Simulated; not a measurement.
Chalcopyrite AgGaS2

Calculation: BLYP (PAW).

Numerical settings: plane-wave cutoff 520 eV, 8×8×8 k mesh, Fermi–Dirac smearing 0.01 eV, no spin polarisation, scalar-relativistic PAW data made under PBE.

Cell (relaxed at this level):

```cif
data_Ag2Ga2S4
_chemical_formula_sum 'Ga2 Ag2 S4'
_space_group_name_H-M_alt 'P 1'
_space_group_IT_number 1
_cell_length_a 6.83904
_cell_length_b 6.83904
_cell_length_c 6.83904
_cell_angle_alpha 128.888
_cell_angle_beta 128.888
_cell_angle_gamma 75.192
loop_
_space_group_symop_operation_xyz
  'x, y, z'
loop_
_atom_site_label
_atom_site_type_symbol
_atom_site_fract_x
_atom_site_fract_y
_atom_site_fract_z
_atom_site_occupancy
Ga1 Ga 0.50000 0.50000 0.00000 1
Ga2 Ga 0.25000 0.75000 0.50000 1
Ag1 Ag 0.00000 0.00000 0.00000 1
Ag2 Ag 0.75000 0.25000 0.50000 1
S1 S 0.87500 0.83530 0.46030 1
S2 S 0.16470 0.62500 0.03970 1
S3 S 0.37500 0.41470 0.53970 1
S4 S 0.58530 0.12500 0.96030 1
```

```yaml
bulk_modulus: 50.6 GPa
band_gap: 0.71 eV
pressure derivative B′ of the bulk modulus: 4.9
```

Measured, for comparison: band gap 2.73 eV (temperature not stated, not corrected to a static lattice, direct or pseudo-direct at Γ; as tabulated in Ghosh et al. (2024), arXiv:2401.16805); bulk modulus 67 GPa (temperature not stated, not corrected to a static lattice, our sources range from 60.0 to 72.2; as tabulated in Toher et al. (2017), arXiv:1611.05714). Computed (rounded) less measured: bulk modulus not scored (sources differ).

Note: the cell is over a tenth larger than the published one: the level's own overestimate first of all, though another phase or state, or a fault of the published cell, is possible; the bulk modulus comes from volumes at which shape and atoms were relaxed.

Spin–orbit coupling is not included.

It cost very roughly 30 core-minutes of CPU time.
